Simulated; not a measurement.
# H₃O (doublet): wave-function methods side by side at distance O1–H3 along a hydrogen transfer = 1.024 Å, 6-31G, part 2 of 2

Gaussian basis; 6-31G, core rule «outside noble gas», up to 1 orbitals frozen.

### Step 14. CASSCF and MRCISD+Q, 9 electrons in 7 orbitals

Contents of in.yaml:

```yaml
crystal:
  periodic: [false, false, false]
  atoms:
    - {symbol: O, position_ang: [-0.143360, -0.049094, 0.000000]}
    - {symbol: H, position_ang: [-0.392670, 0.877481, 0.000000]}
    - {symbol: H, position_ang: [0.880640, -0.049094, 0.000000]}
    - {symbol: H, position_ang: [1.787640, -0.049094, 0.000000]}
basis:
  gaussian: {orbitals: 6-31G}
magnetization: {spin_polarized: false, initial_magnetization: 1}
correlation: {method: fic_mrcisd_q, electrons: outside_noble_gas, active_space: {window: {electrons: 9, orbitals: 7}, shells: [{species: H, l: s, shell: 1}, {species: O, l: s, shell: 2}, {species: O, l: p, shell: 2}]}}
```

Started as:

```sh
dft run in.yaml --threads 1 --pin off --events-out ev --progress --plain --max-ram 2393MiB
```

The log of the run, shortened:

```text
Functional definition: HF
  name "HF"
  cite "Fock, Z. Phys. 61, 126 (1930) doi:10.1007/BF01340294"
  parent pbe
[...]
269 factors; integrals over basis functions are off by at most 3.2e-8 eV
[...]
mean field -2079.88624456 eV, -76.4344096900 hartree, gradient 1.4e-6 eV, S^2 0.750000; 3 other end points of the search recorded, 0 dependent functions left out
reference -2079.88624456 eV, -76.4344096900 hartree; 6, 5 occupied and 9, 10 virtual orbitals, 269 factors
state -2081.59154595 eV, -76.4970783603 hartree
contracted CI cycle   1: correlation 0.00000000 eV, 0.0000000000 hartree, residual 1.45e1 eV
contracted CI cycle   2: correlation -2.16802805 eV, -0.0796735613 hartree, residual 3.09e0 eV
contracted CI cycle   3: correlation -2.27510840 eV, -0.0836086915 hartree, residual 7.80e-1 eV
contracted CI cycle   4: correlation -2.28216506 eV, -0.0838680189 hartree, residual 1.89e-1 eV
contracted CI cycle   5: correlation -2.28256023 eV, -0.0838825413 hartree, residual 4.23e-2 eV
contracted CI cycle   6: correlation -2.28258155 eV, -0.0838833249 hartree, residual 8.56e-3 eV
contracted CI cycle   7: correlation -2.28258240 eV, -0.0838833561 hartree, residual 1.82e-3 eV
contracted CI cycle   8: correlation -2.28258244 eV, -0.0838833576 hartree, residual 4.25e-4 eV
state -2081.59154595 eV, -76.4970783603 hartree; corrected -2083.93619346 eV, -76.5832425669 hartree
Total energy: -2083.93619346 eV, -76.5832425669 hartree
Checks for a lower state left out: starts, orbital_swaps
```

Wall time 1 s (1 thread of AMD EPYC 7R43, shared host).

From the report: 390 determinants; active occupations 2.00, 2.00, 1.98, 1.97, 1.00, 0.03, 0.02.

### Step 15. CASSCF and NEVPT2, 9 electrons in 7 orbitals

Contents of in.yaml:

```yaml
crystal:
  periodic: [false, false, false]
  atoms:
    - {symbol: O, position_ang: [-0.143360, -0.049094, 0.000000]}
    - {symbol: H, position_ang: [-0.392670, 0.877481, 0.000000]}
    - {symbol: H, position_ang: [0.880640, -0.049094, 0.000000]}
    - {symbol: H, position_ang: [1.787640, -0.049094, 0.000000]}
basis:
  gaussian: {orbitals: 6-31G}
magnetization: {spin_polarized: false, initial_magnetization: 1}
correlation: {method: sc_nevpt2, electrons: outside_noble_gas, active_space: {window: {electrons: 9, orbitals: 7}, shells: [{species: H, l: s, shell: 1}, {species: O, l: s, shell: 2}, {species: O, l: p, shell: 2}]}}
```

Launched as before.

The log of the run:

```text
Functional definition: HF
  name "HF"
  cite "Fock, Z. Phys. 61, 126 (1930) doi:10.1007/BF01340294"
  parent pbe
  exchange = exact_x
  correlation = 0
269 factors; integrals over basis functions are off by at most 3.2e-8 eV
mean field evaluation 1: about -2078.1722 eV, gradient 2.7e1 eV
mean field evaluation 2: about -2078.1744 eV, gradient 2.7e1 eV
mean field evaluation 4: about -2079.8413 eV, gradient 2.1e0 eV
mean field evaluation 8: about -2079.8862 eV, gradient 8.7e-2 eV
mean field evaluation 16: about -2077.5375 eV, gradient 2.5e0 eV
mean field evaluation 32: about -2077.5598 eV, gradient 6.0e-4 eV
mean field -2079.88624456 eV, -76.4344096900 hartree, gradient 1.4e-6 eV, S^2 0.750000; 3 other end points of the search recorded, 0 dependent functions left out
reference -2079.88624456 eV, -76.4344096900 hartree; 6, 5 occupied and 9, 10 virtual orbitals, 269 factors
state -2081.59154595 eV, -76.4970783603 hartree
state -2081.59154595 eV, -76.4970783603 hartree; corrected -2083.62521059 eV, -76.5718141572 hartree
Total energy: -2083.62521059 eV, -76.5718141572 hartree
Checks for a lower state left out: starts, orbital_swaps
```

Wall time 0.45 s (1 thread of AMD EPYC 7R43, shared host).

From the report: 390 determinants; active occupations 2.00, 2.00, 1.98, 1.97, 1.00, 0.03, 0.02.

### Step 16. Full CI

in.yaml: that of step 15 with these lines changed.

```diff
@@ -10,2 +10,2 @@
 magnetization: {spin_polarized: false, initial_magnetization: 1}
-correlation: {method: sc_nevpt2, electrons: outside_noble_gas, active_space: {window: {electrons: 9, orbitals: 7}, shells: [{species: H, l: s, shell: 1}, {species: O, l: s, shell: 2}, {species: O, l: p, shell: 2}]}}
+correlation: {method: fci, electrons: outside_noble_gas}
```

Same command.

The log of the run, shortened:

```text
Functional definition: HF
  name "HF"
  cite "Fock, Z. Phys. 61, 126 (1930) doi:10.1007/BF01340294"
  parent pbe
[...]
269 factors; integrals over basis functions are off by at most 3.2e-8 eV
[...]
mean field -2079.88624456 eV, -76.4344096900 hartree, gradient 1.4e-6 eV, S^2 0.750000; 3 other end points of the search recorded, 0 dependent functions left out
determinant -2079.88624456 eV, -76.4344096900 hartree, with singles and doubles -2083.90590389 eV, -76.5821294457 hartree
determinant -2077.55982383 eV, -76.3489153051 hartree, with singles and doubles -2080.84782519 eV, -76.4697471265 hartree
1 core orbitals not correlated: weight in the atoms' cores, before any rotation towards them, 1.000 or more for the frozen orbitals, at most 0.000 for the correlated occupied ones
reference -2079.88624456 eV, -76.4344096900 hartree; 5, 4 occupied and 9, 10 virtual orbitals, 269 factors
state -2083.96333275 eV, -76.5842399174 hartree
Total energy: -2083.96333275 eV, -76.5842399174 hartree
```

Run time: 6.5 s. Hardware: 1 thread of AMD EPYC 7R43, shared host.

From the report: 1,003,332 determinants, symmetry A'.

### Step 17. Natural occupations

Natural occupations of the FCI state about the gap (report; correlated orbitals 1 to 10): 1.988, 1.981, 1.969, 1.965, 1.002, 0.029, 0.026, 0.018, 0.012, 0.004. The count of effectively unpaired electrons, Σ n²(2 − n)², is 1.02; a single determinant of this spin has 1.

### Step 18. Misses and costs

The yardstick is full CI for this spin, exact in this basis with these frozen cores. Rows without a time come out of other runs: HF, MP2 and CCSD of CCSD(T), CCSDT of CCSDT(Q), CASSCF and MRCISD of the multireference runs.

Differences are taken before rounding.

```csv
method,energy from the lowest RHF (kJ/mol),from FCI (kJ/mol),time
RHF,0.0,+393.4,
UHF,-19.5,+373.9,
RMP2,-367.4,+26.0,
UMP2,-362.7,+30.7,
CISD,-371.0,+22.4,0.33 s
RCCSD,-387.8,+5.6,
UCCSD,-388.3,+5.1,
RCCSD(T),-391.6,+1.8,0.42 s
UCCSD(T),-391.8,+1.6,0.39 s
BCCD(T),-391.7,+1.7,0.54 s
RCCSDT,-392.1,+1.3,
UCCSDT,-392.2,+1.2,
CISDTQ,-392.8,+0.6,1.4 s
RCCSDT(Q),-393.4,-0.1,2.6 s
UCCSDT(Q),-393.4,0.0,2.4 s
RCCSDTQ,-393.3,0.0,21 s
UCCSDTQ,-393.3,0.0,19 s
CASSCF pair,-72.8,+320.6,
NEVPT2 pair,-373.9,+19.5,0.18 s
MRCISD pair,-376.8,+16.6,
MRCISD+Q pair,-388.5,+4.8,0.33 s
CASSCF valence,-164.5,+228.8,
NEVPT2 valence,-360.8,+32.6,0.45 s
MRCISD valence,-384.8,+8.6,
MRCISD+Q valence,-390.8,+2.6,1 s
FCI,-393.4,0,6.5 s
```

Among the levels timed on like hardware and quicker than the yardstick, those that no quicker one beats, quickest first: NEVPT2 pair (0.18 s, +19.5 kJ/mol); MRCISD+Q pair (0.33 s, +4.8 kJ/mol); UCCSD(T) (0.39 s, +1.6 kJ/mol); CISDTQ (1.4 s, +0.6 kJ/mol); UCCSDT(Q) (2.4 s, 0.0 kJ/mol). Runs this short are mostly start-up, so their order is noise.

### Step 19. Outcome

This closing draws on all 2 parts.

```
                         quantity                                                                                                          value
         FCI below the RHF energy                                                                                                     -4.0771 eV
                    RMP2 from FCI                                                                                                   +26.0 kJ/mol
                    UMP2 from FCI                                                                                                   +30.7 kJ/mol
                   RCCSD from FCI                                                                                                    +5.6 kJ/mol
                RCCSD(T) from FCI                                                                                                    +1.8 kJ/mol
                UCCSD(T) from FCI                                                                                                    +1.6 kJ/mol
               RCCSDT(Q) from FCI                                                                                                    -0.1 kJ/mol
               UCCSDT(Q) from FCI                                                                                                     0.0 kJ/mol
             NEVPT2 pair from FCI                                                                                                   +19.5 kJ/mol
           MRCISD+Q pair from FCI                                                                                                    +4.8 kJ/mol
          NEVPT2 valence from FCI                                                                                                   +32.6 kJ/mol
levels within 1 kcal/mol (43 meV)  RCCSD(T), UCCSD(T), BCCD(T), RCCSDT, UCCSDT, CISDTQ, RCCSDT(Q), UCCSDT(Q), RCCSDTQ, UCCSDTQ, MRCISD+Q valence
                    T1 diagnostic                                                                                                          0.022
   effectively unpaired electrons                                                                                                           1.02
```

In words: RCCSD(T) misses by +1.8 kJ/mol, 0.4 % of the correlation energy. One determinant dominates. Of the multireference levels listed MRCISD+Q valence comes nearest in total energy (+2.6 kJ/mol), which doesn't show that its space is the better one. These misses are within one basis, not against nature; the frozen cores of restricted and unrestricted runs differ, which can shift their rows.
